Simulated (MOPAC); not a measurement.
MOPAC input (AM1):

```
AM1 PRECISE GNORM=0.05 LET XYZ CHARGE=-1 GEO-OK AUX(PRECISION=9) THREADS=1
C2H4N

C    -0.15861997 1   -0.44840327 1    0.84420222 1
N    -0.05110176 1    0.87639105 1    0.02017386 1
C    -0.06304151 1   -0.43537575 1   -0.65724438 1
H     0.92160219 1    1.19925050 1   -0.01676903 1
H    -0.95121643 1   -0.63771648 1   -1.26523745 1
H     0.86217217 1   -0.68803607 1    1.21639129 1
H     0.85512331 1   -0.70556113 1   -1.19734895 1
```

Output:

```
 *******************************************************************************
 **                                                                           **
 **                              MOPAC v23.2.5                                **
 **                                                                           **
 *******************************************************************************
 ** MOPAC's Digital Object Identifier: https://doi.org/10.5281/zenodo.6511958 **
 **                                                                           **
 ** Please cite the open-source release paper for use of this MOPAC version:  **
 ** J. E. Moussa and J. J. P. Stewart (2026)                                  **
 ** MOPAC: An open-source semiempirical molecular orbital program             **
 ** J. Open Source Softw., 11(119), 8025, https://doi.org/10.21105/joss.08025 **
 *******************************************************************************

                              AM1 CALCULATION RESULTS

 *******************************************************************************
 *  AM1        - The AM1 Hamiltonian to be used
 *  GEO-OK     - OVERRIDE INTERATOMIC DISTANCE AND OTHER SAFETY CHECKS
 *
 *
 *
 *                 CHARGE ON SYSTEM = -1
 *
 *
 *
 *  LET        - OVERRIDE SOME SAFETY CHECKS
 *  PRECISE    - TIGHTER CRITERIA TO BE USED
 *  XYZ        - CARTESIAN COORDINATE SYSTEM TO BE USED
 *  GNORM      - EXIT WHEN GRADIENT NORM DROPS BELOW 0.050
 *  AUX        - OUTPUT AUXILIARY INFORMATION
 *******************************************************************************
AM1 PRECISE GNORM=0.05 LET XYZ CHARGE=-1 GEO-OK AUX(PRECISION=9) THREADS=1
 C2H4N

   ATOM   CHEMICAL          X               Y               Z
  NUMBER   SYMBOL      (ANGSTROMS)     (ANGSTROMS)     (ANGSTROMS)

     1       C         -0.15861997  *  -0.44840327  *   0.84420222  *
     2       N         -0.05110176  *   0.87639105  *   0.02017386  *
     3       C         -0.06304151  *  -0.43537575  *  -0.65724438  *
     4       H          0.92160219  *   1.19925050  *  -0.01676903  *
     5       H         -0.95121643  *  -0.63771648  *  -1.26523745  *
     6       H          0.86217217  *  -0.68803607  *   1.21639129  *
     7       H          0.85512331  *  -0.70556113  *  -1.19734895  *

          CARTESIAN COORDINATES

    NO.       ATOM           X           Y           Z

     1         C         -0.1586     -0.4484      0.8442
     2         N         -0.0511      0.8764      0.0202
     3         C         -0.0630     -0.4354     -0.6572
     4         H          0.9216      1.1993     -0.0168
     5         H         -0.9512     -0.6377     -1.2652
     6         H          0.8622     -0.6880      1.2164
     7         H          0.8551     -0.7056     -1.1973

  H: (AM1): M.J.S. DEWAR ET AL, J. AM. CHEM. SOC. 107 3902-3909 (1985)
  C: (AM1): M.J.S. DEWAR ET AL, J. AM. CHEM. SOC. 107 3902-3909 (1985)
  N: (AM1): M.J.S. DEWAR ET AL, J. AM. CHEM. SOC. 107 3902-3909 (1985)

           Empirical Formula: C2 H4 N  =     7 atoms

      MOLECULAR POINT GROUP   :   C1

      RHF CALCULATION, NO. OF DOUBLY OCCUPIED LEVELS = 9

          Geometry optimization using EF

          DIAGONAL MATRIX USED AS START HESSIAN

 CYCLE:     1  GRAD.:   121.368 HEAT:  83.13241
 CYCLE:     2  GRAD.:   506.853 HEAT:  104.3167
 CYCLE:     3  GRAD.:   174.415 HEAT:  84.80099
 CYCLE:     4  GRAD.:   160.192 HEAT:  83.70499
 CYCLE:     5  GRAD.:   126.233 HEAT:  82.56688
 CYCLE:     6  GRAD.:   179.458 HEAT:  83.34534
 CYCLE:     7  GRAD.:   186.101 HEAT:  85.03443
 CYCLE:     8  GRAD.:   135.753 HEAT:  82.21382
 CYCLE:     9  GRAD.:   128.412 HEAT:  81.34991
 CYCLE:    10  GRAD.:   205.704 HEAT:  83.76722
 CYCLE:    11  GRAD.:   110.197 HEAT:  82.37919
 CYCLE:    12  GRAD.:    91.165 HEAT:  78.42780
 CYCLE:    13  GRAD.:    35.877 HEAT:  75.15437
 CYCLE:    14  GRAD.:    66.245 HEAT:  76.23117
 CYCLE:    15  GRAD.:    10.447 HEAT:  74.53960
 CYCLE:    16  GRAD.:     3.940 HEAT:  74.50682
 CYCLE:    17  GRAD.:     0.909 HEAT:  74.49866
 CYCLE:    18  GRAD.:     0.737 HEAT:  74.49668
 CYCLE:    19  GRAD.:     0.505 HEAT:  74.49484
 CYCLE:    20  GRAD.:     0.086 HEAT:  74.49457
 CYCLE:    21  GRAD.:     0.040 HEAT:  74.49456

     GRADIENT =  0.03980 IS LESS THAN CUTOFF =  0.05000

 -------------------------------------------------------------------------------
 AM1 PRECISE GNORM=0.05 LET XYZ CHARGE=-1 GEO-OK AUX(PRECISION=9) THREADS=1
 C2H4N

     GEOMETRY OPTIMISED USING EIGENVECTOR FOLLOWING (EF).
     SCF FIELD WAS ACHIEVED

                              AM1 CALCULATION
                                                       MOPAC v23.2.5 Linux

          FINAL HEAT OF FORMATION =         74.49456 KCAL/MOL =     311.68524 KJ/MOL

          COSMO AREA              =         81.09 SQUARE ANGSTROMS
          COSMO VOLUME            =         63.78 CUBIC ANGSTROMS

          GRADIENT NORM           =          0.03980          =       0.01504 PER ATOM
          IONIZATION POTENTIAL    =          0.883725 EV
          HOMO LUMO ENERGIES (EV) =         -0.884  9.818
          NO. OF FILLED LEVELS    =          9
          MOLECULAR WEIGHT        =         42.0603         POINT GROUP:  C1

          MOLECULAR DIMENSIONS (Angstroms)

            Atom       Atom       Distance
            H     6    H     5     3.17425
            H     4    H     5     2.16647
            H     7    N     2     1.96397

          SCF CALCULATIONS        =         22

   ATOM   CHEMICAL          X               Y               Z
  NUMBER   SYMBOL      (ANGSTROMS)     (ANGSTROMS)     (ANGSTROMS)

     1       C         -0.09379623  *  -0.38759161  *   0.79483395  *
     2       N         -0.04514106  *   0.83305180  *   0.05743209  *
     3       C         -0.07370461  *  -0.44115779  *  -0.68165990  *
     4       H          0.87502873  *   1.26744538  *   0.00194700  *
     5       H         -0.98949704  *  -0.67382825  *  -1.25918966  *
     6       H          0.76118289  *  -0.74701079  *   1.38762099  *
     7       H          0.83177915  *  -0.70707366  *  -1.27752822  *

                             CARTESIAN COORDINATES

   1    C       -0.093796227    -0.387591608     0.794833948
   2    N       -0.045141060     0.833051799     0.057432086
   3    C       -0.073704610    -0.441157790    -0.681659904
   4    H        0.875028729     1.267445378     0.001946999
   5    H       -0.989497040    -0.673828251    -1.259189662
   6    H        0.761182893    -0.747010792     1.387620993
   7    H        0.831779147    -0.707073663    -1.277528221

           Empirical Formula: C2 H4 N  =     7 atoms

      MOLECULAR POINT GROUP   :   C1

                  EIGENVALUES
 -32.08724 -18.40061 -15.36680 -11.10360  -8.20783  -6.32844  -5.49448  -4.09066
  -0.88373   9.81849   9.92381  10.45739  10.76952  11.27607  11.70264  12.82113

              NET ATOMIC CHARGES AND DIPOLE CONTRIBUTIONS

  ATOM NO.   TYPE          CHARGE      No. of ELECS.   s-Pop       p-Pop
    1          C          -0.573806        4.5738     1.44273     3.13107
    2          N          -0.223771        5.2238     1.71504     3.50873
    3          C          -0.242364        4.2424     1.22034     3.02203
    4          H          -0.002405        1.0024     1.00240
    5          H           0.051408        0.9486     0.94859
    6          H           0.005535        0.9945     0.99447
    7          H          -0.014597        1.0146     1.01460
 DIPOLE           X         Y         Z       TOTAL
 POINT-CHG.    -0.031     0.632    -1.528     1.654
 HYBRID         2.481    -0.184    -0.956     2.665
 SUM            2.450     0.448    -2.484     3.517

          ATOMIC ORBITAL ELECTRON POPULATIONS

     Atom    s        px        py        pz
    1  C   1.44273   1.40763   0.82556   0.89789
    2  N   1.71504   1.23047   1.09402   1.18424
    3  C   1.22034   0.93436   1.08613   1.00153
    4  H   1.00240
    5  H   0.94859
    6  H   0.99447
    7  H   1.01460

 **********************
 *                    *
 * JOB ENDED NORMALLY *
 *                    *
 **********************

 == MOPAC DONE ==
```

The dipole moment of an ion depends on the origin.

The geometry given is a B3LYP-D3(BJ)/def2-TZVP minimum.
